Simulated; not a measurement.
# C2H3F2N: a spread of methods and bases

How do the results and run time of C2H3F2N respond when the settings are drawn wide?

Method: the settings change from run to run; program: unnamed code, Gaussian basis.

### Step 1. The geometry

The structure was relaxed beforehand with PBE0-D4 in a triple-zeta def2 set.

SMILES `F/C=N\CF`, 8 atoms, charge 0, spin multiplicity 1.

Atoms are counted from 1 here; the program's logs count them from 0.

Bond lengths: F1–C2 1.335 Å, C2–N3 1.239 Å, C2–H6 1.087 Å, N3–C4 1.409 Å, C4–F5 1.379 Å, C4–H7 1.095 Å, C4–H8 1.095 Å. Angles: F1–C2–N3 126.7°, F1–C2–H6 110.8°, N3–C2–H6 122.5°, C2–N3–C4 128.4°, N3–C4–F5 116.2°, N3–C4–H7 108.1°, N3–C4–H8 108.1°, F5–C4–H7 107.5°, F5–C4–H8 107.5°, H7–C4–H8 109.2°.

### Step 2. B97/def2-TZVPP

This run has atoms shaken by 0.03 Å.

Contents of in.yaml:

```yaml
crystal:
  periodic: [false, false, false]
  atoms:
    - {symbol: F, position_ang: [-1.083775, 1.621246, -0.097758]}
    - {symbol: C, position_ang: [-0.773597, 0.717539, 0.832596]}
    - {symbol: N, position_ang: [0.020562, -0.254899, 0.717142]}
    - {symbol: C, position_ang: [0.643712, -0.716570, -0.489914]}
    - {symbol: F, position_ang: [0.403530, -0.029719, -1.618143]}
    - {symbol: H, position_ang: [-1.191999, 0.979998, 1.762131]}
    - {symbol: H, position_ang: [0.262066, -1.727701, -0.760536]}
    - {symbol: H, position_ang: [1.754885, -0.778697, -0.282938]}
basis:
  gaussian: {orbitals: def2-TZVPP}
hamiltonian: {xc: {name: B97}}
output: {forces: true}
```

On the command line:

```
$ dft run in.yaml --threads 2 --pin off --events-out ev --progress --plain --max-ram 4352MiB
```

The log of the run:

```text
Functional definition: B97
  name "B97"
  cite "Becke, J. Chem. Phys. 107, 8554 (1997) doi:10.1063/1.475007"
  parameter cx = 0.1943
  parameter cx0 = 0.8094
  parameter cx1 = 0.5073
  parameter cx2 = 0.7481
  parameter css0 = 0.1737
  parameter css1 = 2.3487
  parameter css2 = -2.4868
  parameter cos0 = 0.9454
  parameter cos1 = 0.7471
  parameter cos2 = -4.5961
  exchange = spin_sum(e_x_unif_s*poly(b97_u_x, cx0, cx1, cx2)) + cx*exact_x
  correlation = spin_sum(e_c_pw_same_spin*poly(b97_u_same, css0, css1, css2))
      + integral(e_c_pw_opposite_spin*poly(b97_u_opposite, cos0, cos1, cos2))
1004 factors; their error is unknown
mean field evaluation 1: about -9041.7801 eV, gradient 5.0e1 eV
mean field evaluation 2: about -9034.8102 eV, gradient 7.4e1 eV
mean field evaluation 4: about -9046.4453 eV, gradient 4.2e0 eV
mean field evaluation 8: about -9046.4816 eV, gradient 4.8e-1 eV
mean field evaluation 16: about -9046.4819 eV, gradient 1.6e-4 eV
mean field -9046.48189627 eV, -332.4520777624 hartree, gradient 2.0e-5 eV, S^2 0.000000; 0 other end points of the search recorded, 0 dependent functions left out
the calculation of the forces begins
reference -9046.48191628 eV, -332.4520784978 hartree; 20, 20 occupied and 177, 177 virtual orbitals, 1004 factors
Total energy: -9046.48191628 eV, -332.4520784978 hartree
Atom 0 at    -1.083775     1.621246    -0.097758 Å, force    -0.230196     0.079295    -0.386085 eV/Å
Atom 1 at    -0.773597     0.717539     0.832596 Å, force     1.681953    -0.858882    -0.685665 eV/Å
Atom 2 at     0.020562    -0.254899     0.717142 Å, force    -0.793694     0.299079    -0.438625 eV/Å
Atom 3 at     0.643712    -0.716570    -0.489914 Å, force     0.660682    -1.515977     1.016572 eV/Å
Atom 4 at     0.403530    -0.029719    -1.618143 Å, force     0.024998     1.416034    -1.177732 eV/Å
Atom 5 at    -1.191999     0.979998     1.762131 Å, force    -0.633161     0.229282     1.124996 eV/Å
Atom 6 at     0.262066    -1.727701    -0.760536 Å, force     0.285626     0.200680     0.869894 eV/Å
Atom 7 at     1.754885    -0.778697    -0.282938 Å, force    -0.996207     0.150488    -0.323354 eV/Å
Dipole moment:     0.007253    -0.112745     0.229197 e Å
```

Wall time 4.3 s (2 threads of AMD EPYC 9B14, shared host).

Largest force 2.009 eV/Å, dipole 1.23 D.

### Step 3. B97M-V/def2-TZVP

Options: charge +1, multiplicity 2.

Contents of in.yaml:

```yaml
crystal:
  periodic: [false, false, false]
  atoms:
    - {symbol: F, position_ang: [-1.097979, 1.596840, -0.144360]}
    - {symbol: C, position_ang: [-0.739461, 0.729550, 0.805742]}
    - {symbol: N, position_ang: [0.001889, -0.254266, 0.669252]}
    - {symbol: C, position_ang: [0.648218, -0.708128, -0.497650]}
    - {symbol: F, position_ang: [0.433389, 0.032233, -1.641004]}
    - {symbol: H, position_ang: [-1.190591, 0.992976, 1.758878]}
    - {symbol: H, position_ang: [0.310433, -1.729706, -0.698321]}
    - {symbol: H, position_ang: [1.726201, -0.716498, -0.308237]}
basis:
  gaussian: {orbitals: def2-TZVP}
total_charge: 1
magnetization: {spin_polarized: true, initial_magnetization: 1}
hamiltonian: {xc: {name: B97M-V}}
```

Same command.

The log of the run:

```text
Functional definition: B97M-V
  name "B97M-V"
  cite "Mardirossian & Head-Gordon, J. Chem. Phys. 142, 074111 (2015) doi:10.1063/1.4907719"
  cite "Becke, J. Chem. Phys. 107, 8554 (1997) doi:10.1063/1.475007"
  cite "Vydrov & Van Voorhis, J. Chem. Phys. 133, 244103 (2010) doi:10.1063/1.3521275"
  # Of w^i u^j: cxij and so on, Table III.
  parameter cx00 = 1.000
  parameter cx01 = 1.308
  parameter cx02 = 1.901
  parameter cx10 = 0.416
  parameter cx11 = 3.070
  parameter css00 = 1.000
  parameter css02 = -1.855
  parameter css10 = -5.668
  parameter css32 = -20.497
  parameter css42 = -20.364
  parameter cos00 = 1.000
  parameter cos01 = 1.573
  parameter cos03 = -6.298
  parameter cos10 = 2.535
  parameter cos32 = -6.427
  parameter b = 6.0
  parameter c = 0.01
  gx(w, u) = cx00 + cx01*u + cx02*u^2 + (cx10 + cx11*u)*w
  gss(w, u) = css00 + css02*u^2 + css10*w + (css32*w^3 + css42*w^4)*u^2
  gos(w, u) = cos00 + cos01*u + cos03*u^3 + cos10*w + cos32*w^3*u^2
  exchange = spin_sum(e_x_unif_s*gx(b97_w, b97_u_x))
  correlation = spin_sum(e_c_pw_mod_same_spin*gss(b97_w, b97_u_same))
      + integral(e_c_pw_mod_opposite_spin*gos(b97_w_opposite, b97_u_opposite)) + vv10(b, c)
959 factors; their error is unknown
mean field evaluation 1: about -9028.6796 eV, gradient 4.8e1 eV
mean field evaluation 2: about -9019.4816 eV, gradient 6.5e1 eV
mean field evaluation 4: about -9034.9974 eV, gradient 1.7e1 eV
mean field evaluation 8: about -9036.1903 eV, gradient 3.3e0 eV
mean field evaluation 16: about -9036.3194 eV, gradient 9.4e-2 eV
mean field evaluation 32: about -9035.9074 eV, gradient 8.1e0 eV
mean field -9036.30372684 eV, -332.0780369346 hartree, gradient 9.3e-6 eV, S^2 0.754856; 5 other end points of the search recorded, 0 dependent functions left out
reference -9036.30377013 eV, -332.0780385255 hartree; 20, 19 occupied and 153, 154 virtual orbitals, 959 factors
Total energy: -9036.30377013 eV, -332.0780385255 hartree
```

Run time: 52 s. Hardware: 2 threads of AMD EPYC 9B14, shared host; peak memory 0.56 GiB.

⟨S²⟩ 0.755.

### Step 4. B97M-V/pcseg-2

Options: charge -1, multiplicity 2.

Edit in.yaml of step 3 so:

```diff
@@ -12,5 +12,6 @@
 basis:
-  gaussian: {orbitals: def2-TZVP}
-total_charge: 1
+  gaussian: {orbitals: pcseg-2}
+total_charge: -1
 magnetization: {spin_polarized: true, initial_magnetization: 1}
 hamiltonian: {xc: {name: B97M-V}}
+output: {forces: true}
```

Launched as before.

The log of the run:

```text
Functional definition: B97M-V
  name "B97M-V"
  cite "Mardirossian & Head-Gordon, J. Chem. Phys. 142, 074111 (2015) doi:10.1063/1.4907719"
  cite "Becke, J. Chem. Phys. 107, 8554 (1997) doi:10.1063/1.475007"
  cite "Vydrov & Van Voorhis, J. Chem. Phys. 133, 244103 (2010) doi:10.1063/1.3521275"
  # Of w^i u^j: cxij and so on, Table III.
  parameter cx00 = 1.000
  parameter cx01 = 1.308
  parameter cx02 = 1.901
  parameter cx10 = 0.416
  parameter cx11 = 3.070
  parameter css00 = 1.000
  parameter css02 = -1.855
  parameter css10 = -5.668
  parameter css32 = -20.497
  parameter css42 = -20.364
  parameter cos00 = 1.000
  parameter cos01 = 1.573
  parameter cos03 = -6.298
  parameter cos10 = 2.535
  parameter cos32 = -6.427
  parameter b = 6.0
  parameter c = 0.01
  gx(w, u) = cx00 + cx01*u + cx02*u^2 + (cx10 + cx11*u)*w
  gss(w, u) = css00 + css02*u^2 + css10*w + (css32*w^3 + css42*w^4)*u^2
  gos(w, u) = cos00 + cos01*u + cos03*u^3 + cos10*w + cos32*w^3*u^2
  exchange = spin_sum(e_x_unif_s*gx(b97_w, b97_u_x))
  correlation = spin_sum(e_c_pw_mod_same_spin*gss(b97_w, b97_u_same))
      + integral(e_c_pw_mod_opposite_spin*gos(b97_w_opposite, b97_u_opposite)) + vv10(b, c)
938 factors; their error is unknown
mean field evaluation 1: about -9038.6677 eV, gradient 3.9e1 eV
mean field evaluation 2: about -9007.2212 eV, gradient 8.7e1 eV
mean field evaluation 4: about -9043.6105 eV, gradient 1.7e1 eV
mean field evaluation 8: about -9044.6880 eV, gradient 8.8e0 eV
mean field evaluation 16: about -9045.3095 eV, gradient 9.7e-1 eV
mean field evaluation 32: about -9045.2821 eV, gradient 3.0e-5 eV
mean field evaluation 64: about -9045.0665 eV, gradient 3.8e0 eV
mean field -9045.28229662 eV, -332.4079932881 hartree, gradient 3.8e-6 eV, S^2 0.751388; 8 other end points of the search recorded, 0 dependent functions left out
the calculation of the forces begins
reference -9045.28235857 eV, -332.4079955647 hartree; 21, 20 occupied and 171, 172 virtual orbitals, 938 factors
Total energy: -9045.28235857 eV, -332.4079955647 hartree
Atom 0 at    -1.097979     1.596840    -0.144360 Å, force    -0.583268     0.886859    -1.216508 eV/Å
Atom 1 at    -0.739461     0.729550     0.805742 Å, force    -0.558659     1.224758     1.946601 eV/Å
Atom 2 at     0.001889    -0.254266     0.669252 Å, force     0.366910    -2.694730    -1.082471 eV/Å
Atom 3 at     0.648218    -0.708128    -0.497650 Å, force    -0.617049    -0.189706     1.298342 eV/Å
Atom 4 at     0.433389     0.032233    -1.641004 Å, force    -0.119728     0.302687    -0.631618 eV/Å
Atom 5 at    -1.190591     0.992976     1.758878 Å, force     0.244537     0.146547    -0.167177 eV/Å
Atom 6 at     0.310433    -1.729706    -0.698321 Å, force     0.303367     0.338686     0.072586 eV/Å
Atom 7 at     1.726201    -0.716498    -0.308237 Å, force     0.963890    -0.015101    -0.219754 eV/Å
Dipole moment:    -0.649657     0.211082    -0.312742 e Å
```

Run time: 32 s. Hardware: 2 threads of AMD EPYC 9B14, shared host; peak memory 0.58 GiB.

Largest force 2.927 eV/Å, ⟨S²⟩ 0.751.

### Step 5. revPBE0/aug-cc-pVDZ

This run has atoms shaken by 0.03 Å, density fitting with cc-pVTZ-jkfit, D3(BJ) with three-body dispersion, relativity set to none, high accuracy.

Contents of in.yaml:

```yaml
crystal:
  periodic: [false, false, false]
  atoms:
    - {symbol: F, position_ang: [-1.076744, 1.600797, -0.144577]}
    - {symbol: C, position_ang: [-0.762252, 0.737808, 0.757370]}
    - {symbol: N, position_ang: [-0.022456, -0.221525, 0.623315]}
    - {symbol: C, position_ang: [0.649321, -0.683903, -0.505792]}
    - {symbol: F, position_ang: [0.409584, -0.011980, -1.609391]}
    - {symbol: H, position_ang: [-1.204476, 1.054664, 1.799339]}
    - {symbol: H, position_ang: [0.309506, -1.738963, -0.721351]}
    - {symbol: H, position_ang: [1.748300, -0.730894, -0.266161]}
basis:
  gaussian: {orbitals: aug-cc-pVDZ, fitting: {mean_field: cc-pVTZ-jkfit}}
hamiltonian: {xc: {name: revPBE0}, dispersion: d3bjatm, pseudopotentials: {relativity: none}}
accuracy: high
output: {forces: true}
```

The command is unchanged.

The log of the run:

```text
Functional definition: revPBE0
  name "revPBE0"
  cite "Zhang & Yang, Phys. Rev. Lett. 80, 890 (1998) doi:10.1103/PhysRevLett.80.890"
  cite "Adamo & Barone, J. Chem. Phys. 110, 6158 (1999) doi:10.1063/1.478522"
  cite "Perdew, Burke & Ernzerhof, Phys. Rev. Lett. 77, 3865 (1996) doi:10.1103/PhysRevLett.77.3865"
  parameter a = 0.25
  parameter kappa = 1.245
  parameter beta = 0.06672455060314922
  exchange = (1 - a)*pbe_x(kappa = kappa, mu = beta*pi^2/3) + a*exact_x
  correlation = pbe_c(beta = beta)
485 factors; integrals over basis functions are off by at most 2.3e-1 eV
mean field evaluation 1: about -9037.0932 eV, gradient 5.0e1 eV
mean field evaluation 2: about -9030.5084 eV, gradient 7.3e1 eV
mean field evaluation 4: about -9042.2826 eV, gradient 4.1e0 eV
mean field evaluation 8: about -9042.3068 eV, gradient 7.4e-2 eV
mean field evaluation 16: about -9042.3068 eV, gradient 4.3e-6 eV
mean field -9042.30676834 eV, -332.2986446410 hartree, gradient 5.2e-8 eV, S^2 0.000000; 0 other end points of the search recorded, 0 dependent functions left out
the calculation of the forces begins
reference -9042.30677468 eV, -332.2986448739 hartree; 20, 20 occupied and 122, 122 virtual orbitals, 485 factors
Total energy: -9042.57510973 eV, -332.3085060051 hartree
Atom 0 at    -1.076744     1.600797    -0.144577 Å, force    -0.921418     1.998763    -2.078814 eV/Å
Atom 1 at    -0.762252     0.737808     0.757370 Å, force    -1.235507     1.058606     4.100255 eV/Å
Atom 2 at    -0.022456    -0.221525     0.623315 Å, force     1.168542    -2.101685     1.023036 eV/Å
Atom 3 at     0.649321    -0.683903    -0.505792 Å, force     0.733709    -2.830308     1.520866 eV/Å
Atom 4 at     0.409584    -0.011980    -1.609391 Å, force    -0.093279     1.857263    -2.811802 eV/Å
Atom 5 at    -1.204476     1.054664     1.799339 Å, force     0.689491    -0.769567    -1.939213 eV/Å
Atom 6 at     0.309506    -1.738963    -0.721351 Å, force     0.302621     0.547755     0.477835 eV/Å
Atom 7 at     1.748300    -0.730894    -0.266161 Å, force    -0.644159     0.239173    -0.292162 eV/Å
Dipole moment:     0.034803    -0.093479     0.202150 e Å
```

Wall time 3.1 s (2 threads of AMD EPYC 9B14, shared host).

Largest force 4.411 eV/Å, dipole 1.08 D.

### Step 6. HF/pcseg-2

Options: density fitting with def2-universal-jkfit.

Contents of in.yaml:

```yaml
crystal:
  periodic: [false, false, false]
  atoms:
    - {symbol: F, position_ang: [-1.097979, 1.596840, -0.144360]}
    - {symbol: C, position_ang: [-0.739461, 0.729550, 0.805742]}
    - {symbol: N, position_ang: [0.001889, -0.254266, 0.669252]}
    - {symbol: C, position_ang: [0.648218, -0.708128, -0.497650]}
    - {symbol: F, position_ang: [0.433389, 0.032233, -1.641004]}
    - {symbol: H, position_ang: [-1.190591, 0.992976, 1.758878]}
    - {symbol: H, position_ang: [0.310433, -1.729706, -0.698321]}
    - {symbol: H, position_ang: [1.726201, -0.716498, -0.308237]}
basis:
  gaussian: {orbitals: pcseg-2, fitting: {mean_field: def2-universal-jkfit}}
hamiltonian: {xc: {name: HF}}
output: {forces: true}
```

The command is unchanged.

The log of the run:

```text
Functional definition: HF
  name "HF"
  cite "Fock, Z. Phys. 61, 126 (1930) doi:10.1007/BF01340294"
  parent pbe
  exchange = exact_x
  correlation = 0
435 factors; integrals over basis functions are off by at most 1.1e0 eV
mean field evaluation 1: about -9001.4006 eV, gradient 3.7e1 eV
mean field evaluation 2: about -9003.6251 eV, gradient 2.0e1 eV
mean field evaluation 4: about -9004.3440 eV, gradient 1.2e0 eV
mean field evaluation 8: about -9004.3492 eV, gradient 2.0e-5 eV
mean field -9004.34917256 eV, -330.9037287246 hartree, gradient 2.0e-5 eV, S^2 0.000000; 0 other end points of the search recorded, 0 dependent functions left out
the calculation of the forces begins
reference -9004.34917256 eV, -330.9037287246 hartree; 20, 20 occupied and 172, 172 virtual orbitals, 435 factors
Total energy: -9004.34917256 eV, -330.9037287246 hartree
Atom 0 at    -1.097979     1.596840    -0.144360 Å, force     0.350086    -0.788430     0.776089 eV/Å
Atom 1 at    -0.739461     0.729550     0.805742 Å, force     0.285410    -0.247152    -0.394445 eV/Å
Atom 2 at     0.001889    -0.254266     0.669252 Å, force    -0.989148     1.312711     0.182511 eV/Å
Atom 3 at     0.648218    -0.708128    -0.497650 Å, force     0.412594    -0.281167    -0.767483 eV/Å
Atom 4 at     0.433389     0.032233    -1.641004 Å, force     0.085222    -0.438578     0.829980 eV/Å
Atom 5 at    -1.190591     0.992976     1.758878 Å, force     0.242178    -0.141722    -0.510964 eV/Å
Atom 6 at     0.310433    -1.729706    -0.698321 Å, force     0.147080     0.535682     0.035893 eV/Å
Atom 7 at     1.726201    -0.716498    -0.308237 Å, force    -0.533423     0.048656    -0.151580 eV/Å
Dipole moment:     0.019743    -0.164807     0.356550 e Å
```

Run time: 0.75 s. Hardware: 2 threads of AMD EPYC 9B14, shared host.

Largest force 1.654 eV/Å, dipole 1.89 D.

### Step 7. HSE06/cc-pVDZ

Set apart from the defaults: atoms shaken by 0.08 Å, D4 dispersion, the search for lower states set to full.

Contents of in.yaml:

```yaml
crystal:
  periodic: [false, false, false]
  atoms:
    - {symbol: F, position_ang: [-1.048124, 1.785172, -0.109363]}
    - {symbol: C, position_ang: [-0.767059, 0.880072, 0.828581]}
    - {symbol: N, position_ang: [-0.144022, -0.233299, 0.723742]}
    - {symbol: C, position_ang: [0.679239, -0.582421, -0.583887]}
    - {symbol: F, position_ang: [0.567766, 0.041776, -1.677604]}
    - {symbol: H, position_ang: [-1.025067, 1.142654, 1.778893]}
    - {symbol: H, position_ang: [0.283334, -1.632474, -0.667770]}
    - {symbol: H, position_ang: [1.802094, -0.798880, -0.241607]}
basis:
  gaussian: {orbitals: cc-pVDZ}
hamiltonian: {xc: {name: HSE06}, dispersion: d4}
scf: {lower_state_search: full}
output: {forces: true}
```

Launched as before.

The log of the run:

```text
Functional definition: HSE06
  name "HSE06"
  cite "Heyd, Scuseria & Ernzerhof, J. Chem. Phys. 118, 8207 (2003) doi:10.1063/1.1564060"
  cite "Krukau, Vydrov, Izmaylov & Scuseria, J. Chem. Phys. 125, 224106 (2006) doi:10.1063/1.2404663"
  cite "Heyd & Scuseria, J. Chem. Phys. 120, 7274 (2004) doi:10.1063/1.1668634"
  cite "Ernzerhof & Perdew, J. Chem. Phys. 109, 3313 (1998) doi:10.1063/1.476928"
  cite "Perdew, Burke & Ernzerhof, Phys. Rev. Lett. 77, 3865 (1996) doi:10.1103/PhysRevLett.77.3865"
  parent pbe
  parameter a = 0.25
  parameter omega = 0.11/bohr
  # The whole range is PBE's own exchange, as in plane waves. The composition of these papers is wPBEh.
  exchange = pbe_x - a*pbe_x_sr(omega) + a*exact_x_sr(omega)
  correlation = pbe_c
784 factors; integrals over basis functions are off by at most 1.2e-3 eV
75 factors; integrals over basis functions are off by at most 2.8e-7 eV
mean field evaluation 1: about -9032.2295 eV, gradient 3.7e1 eV
mean field evaluation 2: about -9032.5021 eV, gradient 3.7e1 eV
mean field evaluation 4: about -9034.7775 eV, gradient 1.7e1 eV
mean field evaluation 8: about -9035.3339 eV, gradient 2.9e-1 eV
mean field evaluation 16: about -9035.3340 eV, gradient 7.3e-5 eV
mean field -9035.33403612 eV, -332.0424014581 hartree, gradient 7.3e-5 eV, S^2 0.000000; 0 other end points of the search recorded, 0 dependent functions left out
the calculation of the forces begins
reference -9035.33406009 eV, -332.0424023390 hartree; 20, 20 occupied and 65, 65 virtual orbitals, 784 factors
Total energy: -9035.42124334 eV, -332.0456062643 hartree
Atom 0 at    -1.048124     1.785172    -0.109363 Å, force     0.278807    -0.076147    -0.067358 eV/Å
Atom 1 at    -0.767059     0.880072     0.828581 Å, force     1.949703    -2.740737    -2.463767 eV/Å
Atom 2 at    -0.144022    -0.233299     0.723742 Å, force     1.590457     2.160131    -2.650615 eV/Å
Atom 3 at     0.679239    -0.582421    -0.583887 Å, force     0.002313    -4.896424     6.270758 eV/Å
Atom 4 at     0.567766     0.041776    -1.677604 Å, force    -0.444330     2.769042    -3.054536 eV/Å
Atom 5 at    -1.025067     1.142654     1.778893 Å, force    -1.614810     1.186003     2.918602 eV/Å
Atom 6 at     0.283334    -1.632474    -0.667770 Å, force     0.264995     0.406437    -0.501991 eV/Å
Atom 7 at     1.802094    -0.798880    -0.241607 Å, force    -2.027136     1.191695    -0.451093 eV/Å
Dipole moment:     0.069471    -0.019865     0.118021 e Å
```

Run time: 1.2 s. Hardware: 2 threads of AMD EPYC 9B14, shared host.

Largest force 7.956 eV/Å, dipole 0.66 D.

### Step 8. RPA/aug-cc-pVTZ

This run has atoms shaken by 0.08 Å.

Contents of in.yaml:

```yaml
crystal:
  periodic: [false, false, false]
  atoms:
    - {symbol: F, position_ang: [-1.227652, 1.611260, -0.125641]}
    - {symbol: C, position_ang: [-0.856066, 0.914143, 0.810619]}
    - {symbol: N, position_ang: [0.141774, -0.205546, 0.500755]}
    - {symbol: C, position_ang: [0.829950, -0.705158, -0.469029]}
    - {symbol: F, position_ang: [0.446720, 0.033010, -1.609605]}
    - {symbol: H, position_ang: [-1.086529, 0.984612, 1.686953]}
    - {symbol: H, position_ang: [0.335918, -1.759224, -0.639002]}
    - {symbol: H, position_ang: [1.743521, -0.833476, -0.340211]}
basis:
  gaussian: {orbitals: aug-cc-pVTZ}
hamiltonian: {xc: {name: PBE0}}
correlation: {method: rpa}
```

The command is unchanged.

The log of the run:

```text
Functional definition: PBE0
  name "PBE0"
  cite "Adamo & Barone, J. Chem. Phys. 110, 6158 (1999) doi:10.1063/1.478522"
  cite "Perdew, Burke & Ernzerhof, Phys. Rev. Lett. 77, 3865 (1996) doi:10.1103/PhysRevLett.77.3865"
  parent pbe
  parameter a = 0.25
  parameter kappa = 0.804
  parameter beta = 0.06672455060314922
  exchange = (1 - a)*pbe_x(kappa = kappa, mu = beta*pi^2/3) + a*exact_x
  correlation = pbe_c(beta = beta)
1780 factors; integrals over basis functions are off by at most 7.8e-4 eV
mean field evaluation 1: about -9027.0956 eV, gradient 6.2e1 eV
mean field evaluation 2: about -9027.3642 eV, gradient 6.2e1 eV
mean field evaluation 4: about -9034.4014 eV, gradient 2.2e1 eV
mean field evaluation 8: about -9035.4752 eV, gradient 1.5e0 eV
mean field evaluation 16: about -9035.4938 eV, gradient 5.6e-4 eV
mean field -9035.49376232 eV, -332.0482712875 hartree, gradient 5.3e-6 eV, S^2 0.000000; 0 other end points of the search recorded, 0 dependent functions left out
5 core orbitals not correlated: weight in the atoms' cores, before any rotation towards them, 1.000 or more for the frozen orbitals, at most 0.000 for the correlated occupied ones
reference -8998.59648798 eV, -330.6923214653 hartree; 15, 15 occupied and 279, 279 virtual orbitals, 1780 factors
Total energy: -9039.70468300 eV, -332.2030197683 hartree
```

Wall time 13 s (2 threads of AMD EPYC 9B14, shared host); peak memory 1.2 GiB.

[end of part 1 of 2]
